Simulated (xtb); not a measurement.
xtb input (GFN2-xTB):

```bash
xtb mol.xyz --gfn 2 --sp --chrg 0 --uhf 0
```
mol.xyz:
```
6

C     -0.00042255    -0.00054284     0.66960135
C      0.00042255     0.00054284    -0.66960135
Cl     0.00445506     1.45010322     1.59085632
Cl    -0.00646139    -1.45268069     1.58849617
Cl    -0.00445506    -1.45010322    -1.59085632
Cl     0.00646139     1.45268069    -1.58849617
```

Output:

```
-----------------------------------------------------------
     |                   =====================                   |
     |                           x T B                           |
     |                   =====================                   |
     |                         S. Grimme                         |
     |          Mulliken Center for Theoretical Chemistry        |
     |                    University of Bonn                     |
      -----------------------------------------------------------

   xtb is free software: you can redistribute it and/or modify it under
   the terms of the GNU Lesser General Public License as published by
   the Free Software Foundation, either version 3 of the License, or
   (at your option) any later version.

   xtb is distributed in the hope that it will be useful,
   but WITHOUT ANY WARRANTY; without even the implied warranty of
   MERCHANTABILITY or FITNESS FOR A PARTICULAR PURPOSE.  See the
   GNU Lesser General Public License for more details.

   Cite this work as:
   * C. Bannwarth, E. Caldeweyher, S. Ehlert, A. Hansen, P. Pracht,
     J. Seibert, S. Spicher, S. Grimme, WIREs Comput. Mol. Sci., 2020, 11,
     e01493. DOI: 10.1002/wcms.1493

   for GFN2-xTB:
   * C. Bannwarth, S. Ehlert and S. Grimme., J. Chem. Theory Comput., 2019,
     15, 1652-1671. DOI: 10.1021/acs.jctc.8b01176
   for GFN1-xTB:
   * S. Grimme, C. Bannwarth, P. Shushkov, J. Chem. Theory Comput., 2017,
     13, 1989-2009. DOI: 10.1021/acs.jctc.7b00118
   for GFN0-xTB:
   * P. Pracht, E. Caldeweyher, S. Ehlert, S. Grimme, ChemRxiv, 2019, preprint.
     DOI: 10.26434/chemrxiv.8326202.v1
   for GFN-FF:
   * S. Spicher and S. Grimme, Angew. Chem. Int. Ed., 2020, 59, 15665-15673.
     DOI: 10.1002/anie.202004239

   for ALPB and GBSA implicit solvation:
   * S. Ehlert, M. Stahn, S. Spicher, S. Grimme, J. Chem. Theory Comput.,
     2021, 17, 4250-4261. DOI: 10.1021/acs.jctc.1c00471

   for ddCOSMO and CPCM-X implicit solvation:
   * M. Stahn, S. Ehlert, S. Grimme, J. Phys. Chem. A,
     2023, XX, XXXX-XXXX. DOI: 10.1021/acs.jpca.3c04382

   for DFT-D4:
   * E. Caldeweyher, C. Bannwarth and S. Grimme, J. Chem. Phys., 2017,
     147, 034112. DOI: 10.1063/1.4993215
   * E. Caldeweyher, S. Ehlert, A. Hansen, H. Neugebauer, S. Spicher,
     C. Bannwarth and S. Grimme, J. Chem. Phys., 2019, 150, 154122.
     DOI: 10.1063/1.5090222
   * E. Caldeweyher, J.-M. Mewes, S. Ehlert and S. Grimme, Phys. Chem. Chem. Phys.
     2020, 22, 8499-8512. DOI: 10.1039/D0CP00502A

   for sTDA-xTB:
   * S. Grimme and C. Bannwarth, J. Chem. Phys., 2016, 145, 054103.
     DOI: 10.1063/1.4959605

   in the mass-spec context:
   * V. Asgeirsson, C. Bauer and S. Grimme, Chem. Sci., 2017, 8, 4879.
[...]
 integral evaluation            ...        0 min,  0.003 sec ( 18.429%)
 iterations                     ...        0 min,  0.007 sec ( 46.814%)
 molecular gradient             ...        0 min,  0.004 sec ( 29.983%)
 printout                       ...        0 min,  0.000 sec (  2.184%)

         :::::::::::::::::::::::::::::::::::::::::::::::::::::
         ::                     SUMMARY                     ::
         :::::::::::::::::::::::::::::::::::::::::::::::::::::
         :: total energy             -22.454044186311 Eh    ::
         :: gradient norm              0.006438344547 Eh/a0 ::
         :: HOMO-LUMO gap              3.714940023990 eV    ::
         ::.................................................::
         :: SCC energy               -22.525246813583 Eh    ::
         :: -> isotropic ES            0.008569893352 Eh    ::
         :: -> anisotropic ES          0.001741683891 Eh    ::
         :: -> anisotropic XC          0.002051804736 Eh    ::
         :: -> dispersion             -0.007499474276 Eh    ::
         :: repulsion energy           0.071202627272 Eh    ::
         :: add. restraining           0.000000000000 Eh    ::
         :: total charge               0.000000000000 e     ::
         :::::::::::::::::::::::::::::::::::::::::::::::::::::

           -------------------------------------------------
          |                Property Printout                |
           -------------------------------------------------

    * Orbital Energies and Occupations

         #    Occupation            Energy/Eh            Energy/eV
      -------------------------------------------------------------
         1        2.0000           -1.0929387             -29.7404
       ...           ...                  ...                  ...
         6        2.0000           -0.6178858             -16.8135
         7        2.0000           -0.5836707             -15.8825
         8        2.0000           -0.5701788             -15.5154
         9        2.0000           -0.5600586             -15.2400
        10        2.0000           -0.5291076             -14.3978
        11        2.0000           -0.4962063             -13.5025
        12        2.0000           -0.4680175             -12.7354
        13        2.0000           -0.4664140             -12.6918
        14        2.0000           -0.4645561             -12.6412
        15        2.0000           -0.4640310             -12.6269
        16        2.0000           -0.4605591             -12.5325
        17        2.0000           -0.4505392             -12.2598
        18        2.0000           -0.4170225             -11.3478 (HOMO)
Note: The following floating-point exceptions are signalling: IEEE_UNDERFLOW_FLAG IEEE_DENORMAL
normal termination of xtb
        19                         -0.2805010              -7.6328 (LUMO)
        20                         -0.2314338              -6.2976
        21                         -0.1950012              -5.3063
        22                         -0.1913241              -5.2062
        23                         -0.1093152              -2.9746
        24                         -0.0338561              -0.9213
        25                         -0.0236973              -0.6448
        26                         -0.0235263              -0.6402
        27                         -0.0223103              -0.6071
        28                         -0.0214683              -0.5842
        29                         -0.0214673              -0.5842
       ...                                ...                  ...
        44                          0.5078844              13.8202
      -------------------------------------------------------------
                  HL-Gap            0.1365215 Eh            3.7149 eV
             Fermi-level           -0.3487617 Eh           -9.4903 eV

     #   Z          covCN         q      C6AA      α(0)
     1   6 C        2.848     0.130    25.153     8.220
     2   6 C        2.848     0.130    25.153     8.220
     3  17 Cl       1.091    -0.065   101.201    15.391
     4  17 Cl       1.091    -0.065   101.201    15.391
     5  17 Cl       1.091    -0.065   101.201    15.391
     6  17 Cl       1.091    -0.065   101.201    15.391

 Mol. C6AA /au·bohr⁶  :       2526.263269
 Mol. C8AA /au·bohr⁸  :      98483.127333
 Mol. α(0) /au        :         78.002062

Wiberg/Mayer (AO) data.
largest (>0.10) Wiberg bond orders for each atom

 ---------------------------------------------------------------------------
     #   Z sym  total        # sym  WBO       # sym  WBO       # sym  WBO
 ---------------------------------------------------------------------------
     1   6 C    3.892 --     2 C    1.684     4 Cl   1.019     3 Cl   1.019
     2   6 C    3.892 --     1 C    1.684     6 Cl   1.019     5 Cl   1.019
     3  17 Cl   1.204 --     1 C    1.019
     4  17 Cl   1.204 --     1 C    1.019
     5  17 Cl   1.204 --     2 C    1.019
     6  17 Cl   1.204 --     2 C    1.019
 ---------------------------------------------------------------------------

Topologies differ in total number of bonds
Writing topology from bond orders to xtbtopo.mol

molecular dipole:
                 x           y           z       tot (Debye)
 q only:       -0.000      -0.000       0.000
   full:       -0.000      -0.000       0.000       0.000
molecular quadrupole (traceless):
                xx          xy          yy          xz          yz          zz
 q only:        1.940      -0.011      -0.989       0.002      -0.000      -0.951
  q+dip:        1.763      -0.012      -1.434       0.001      -0.001      -0.329
   full:        1.104      -0.004       0.112       0.001       0.001      -1.216

           -------------------------------------------------
          | TOTAL ENERGY              -22.454044186311 Eh   |
          | GRADIENT NORM               0.006438344547 Eh/α |
          | HOMO-LUMO GAP               3.714940023990 eV   |
           -------------------------------------------------

------------------------------------------------------------------------
------------------------------------------------------------------------
 total:
 SCF:
```
